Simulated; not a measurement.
**AlO (doublet): inputs that go wrong**

3 inputs are run for AlO (doublet) as typed; the log has to tell whether the result can be used and what must change.

Method: the settings change from run to run; program: unnamed code, Gaussian basis.

24 further runs of the same task are left out: 8 for a known fault of the program, 7 that didn't finish, 9 set aside as unsound or not needed.

## Step 1: The system

The geometry is a PBE0/def2-TZVP stationary point (not a proven minimum) of the parent state, kept for this charge and spin.

2 atoms, charge 0, spin multiplicity 2.

Atoms are counted from 1 here; the program's logs count them from 0.

Bond lengths: Al1–O2 1.784 Å.

## Step 2: Try 1

Input file in.yaml:

```yaml
crystal:
  periodic: [false, false, false]
  atoms:
    - {symbol: Al, position_ang: [0.000000, 0.000000, 0.000000]}
    - {symbol: O, position_ang: [0.000000, 0.000000, 1.784100]}
basis:
  gaussian: {orbitals: 6-31G, point_charges: [{charge: 1.00, position_ang: [4.963, 0.748, -0.083]}]}
magnetization: {spin_polarized: false, initial_magnetization: 1}
correlation: {method: sc_nevpt2, electrons: all, active_space: {window: {electrons: 17, orbitals: 9}, states: [{multiplicity: 2, weights: [1, 1]}]}}
output: {forces: true}
```

The run is started by

```
$ dft run in.yaml --threads 1 --pin off --events-out ev --progress --plain --max-ram 2393MiB
```

The program printed:

```text
Functional definition: HF
  name "HF"
  cite "Fock, Z. Phys. 61, 126 (1930) doi:10.1007/BF01340294"
  parent pbe
  exchange = exact_x
  correlation = 0
392 factors; integrals over basis functions are off by at most 8.6e-8 eV
mean field evaluation 1: about -8609.3585 eV, gradient 4.8e1 eV
mean field evaluation 2: about -8609.3987 eV, gradient 4.9e1 eV
mean field evaluation 4: about -8616.3808 eV, gradient 3.6e0 eV
mean field evaluation 8: about -8616.1744 eV, gradient 9.0e0 eV
mean field evaluation 16: about -8618.0565 eV, gradient 3.8e-1 eV
mean field evaluation 32: about -8618.0899 eV, gradient 4.6e-4 eV
mean field evaluation 64: about -8618.0886 eV, gradient 2.5e-1 eV
mean field evaluation 96: about -8618.0738 eV, gradient 1.2e-1 eV
mean field evaluation 128: about -8609.0103 eV, gradient 1.7e1 eV
mean field evaluation 160: about -8618.0889 eV, gradient 1.4e-1 eV
mean field evaluation 192: about -8618.0663 eV, gradient 1.8e-6 eV
mean field -8618.08993275 eV, -316.7089634775 hartree, gradient 2.6e-6 eV, S^2 0.750000; 11 other end points of the search recorded, 0 dependent functions left out
reference -8618.08993275 eV, -316.7089634775 hartree; 11, 10 occupied and 11, 12 virtual orbitals, 392 factors
state -8618.05686766 eV, -316.7077483576 hartree
state -8618.03372257 eV, -316.7068977915 hartree
state -8618.05686766 eV, -316.7077483576 hartree; corrected -8620.50366299 eV, -316.7976664277 hartree
state -8618.03372257 eV, -316.7068977915 hartree; corrected -8620.48687885 eV, -316.7970496218 hartree
WARN: 7 active orbitals are nearly empty or full. The corrections depend on them more than the energy does, and are more stable in an active space without them
the calculation of the forces begins
Error: an active orbital is full or empty, and SC-NEVPT2 has no forces then: leave it out of the active space
```

Wall time 4.4 s (1 thread of Intel Xeon at 2.50GHz, shared host).

Diagnosis: The run stopped with an error. It says: «an active orbital is full or empty, and SC-NEVPT2 has no forces then: leave it out of the active space». Cure: drop the forces, or choose an active space whose orbitals are all partly filled.

## Step 3: Try 2

Input file in.yaml:

```yaml
crystal:
  periodic: [false, false, false]
  atoms:
    - {symbol: Al, position_ang: [0.000000, 0.300000, 2.084100]}
    - {symbol: O, position_ang: [0.000000, 0.000000, 1.784100]}
basis:
  gaussian: {orbitals: cc-pVTZ}
magnetization: {spin_polarized: false, initial_magnetization: 1}
correlation: {active_space: {ras: {orbitals: [4, 1, 53], electrons: 9, max_holes: 2, max_particles: 2}, fixed_orbitals: true}}
scf: {lower_state_search: off}
```

The command is unchanged.

The program printed:

```text
Functional definition: HF
  name "HF"
  cite "Fock, Z. Phys. 61, 126 (1930) doi:10.1007/BF01340294"
  parent pbe
  exchange = exact_x
  correlation = 0
these checks for a lower state are left out or cut short: stability, starts, cluster_reference, orbital_swaps, neighbouring_geometries, increment
416 factors; integrals over basis functions are off by at most 5.2e-4 eV
mean field evaluation 1: about -8145.9436 eV, gradient 6.6e1 eV
mean field evaluation 2: about -8146.3197 eV, gradient 6.6e1 eV
mean field evaluation 4: about -8150.5215 eV, gradient 2.9e0 eV
mean field evaluation 8: about -8150.5450 eV, gradient 1.9e-1 eV
mean field -8150.54517103 eV, -299.5270103973 hartree, gradient 8.3e-6 eV, S^2 0.750000; 0 other end points of the search recorded, 0 dependent functions left out
reference -8150.54517103 eV, -299.5270103973 hartree; 11, 10 occupied and 53, 54 virtual orbitals, 416 factors
state -8156.34376767 eV, -299.7401048935 hartree
Total energy: -8156.34376767 eV, -299.7401048935 hartree
Checks for a lower state left out: stability, starts, cluster_reference, orbital_swaps, neighbouring_geometries, increment
```

Run time: 12 s. Hardware: 1 thread of Intel Xeon at 2.50GHz, shared host.

What is wrong: The run converged, which proves nothing about the input. One atom lies on top of another. The shortest distance is 0.42 Å, against 1.78 Å in the geometry of step 1. Its energy belongs to another geometry. To mend it, restore its position.

## Step 4: Try 3

Input file in.yaml:

```yaml
crystal:
  periodic: [false, false, false]
  atoms:
    - {symbol: Al, position_ang: [0.000000, 0.000000, 0.000000]}
    - {symbol: O, position_ang: [0.000000, 0.000000, 1.784100]}
basis:
  gaussian: {orbitals: cc-pVDZ}
magnetization: {spin_polarized: false, initial_magnetization: 1}
correlation: {active_space: {ras: {orbitals: [4, 1, 21], electrons: 10, max_holes: 2, max_particles: 2}, fixed_orbitals: true}}
output: {forces: true}
```

The command is unchanged.

The program printed:

```text
Functional definition: HF
  name "HF"
  cite "Fock, Z. Phys. 61, 126 (1930) doi:10.1007/BF01340294"
  parent pbe
  exchange = exact_x
  correlation = 0
309 factors; integrals over basis functions are off by at most 6.8e-4 eV
mean field evaluation 1: about -8611.0669 eV, gradient 4.9e1 eV
mean field evaluation 2: about -8611.0865 eV, gradient 4.9e1 eV
mean field evaluation 4: about -8617.7997 eV, gradient 4.1e0 eV
mean field evaluation 8: about -8617.8156 eV, gradient 4.2e0 eV
mean field evaluation 16: about -8618.7336 eV, gradient 4.7e-4 eV
mean field evaluation 32: about -8619.3711 eV, gradient 1.6e-6 eV
mean field evaluation 64: about -8613.6635 eV, gradient 8.6e-1 eV
mean field evaluation 96: about -8619.3709 eV, gradient 2.7e-1 eV
mean field evaluation 128: about -8619.3677 eV, gradient 4.6e-1 eV
mean field evaluation 160: about -8618.7052 eV, gradient 1.1e0 eV
mean field evaluation 192: about -8619.3711 eV, gradient 3.0e-6 eV
mean field -8619.37108196 eV, -316.7560448424 hartree, gradient 3.0e-6 eV, S^2 0.750000; 11 other end points of the search recorded, 0 dependent functions left out
reference -8619.37108196 eV, -316.7560448424 hartree; 11, 10 occupied and 21, 22 virtual orbitals, 309 factors
Error: 10 electrons in 26 orbitals form no window around the highest filled level of the reference
```

It took 6 s on 1 thread of Intel Xeon at 2.50GHz, shared host.

What is wrong: The run stopped with an error. The electron count of the restricted space is wrong. Cure: count the correlated electrons again.

## Step 5: How the runs ended

| try | level | ended | cause | time |
| --- | --- | --- | --- | --- |
| 1 | NEVPT2(17,9)/6-31G | stopped by an error | an active orbital is full or empty, and SC-NEVPT2 has no forces then: leave it out of the active space | 4.4 s |
| 2 | CISD/cc-pVTZ | converged | one atom lies on top of another | 12 s |
| 3 | CISD/cc-pVDZ | stopped by an error | the electron count of the restricted space is wrong | 6 s |

2 stopped by an error, 1 converged. The input that converges on a wrong geometry or spin is the dangerous one: no error points at it, so geometry and ⟨S²⟩ have to be checked.
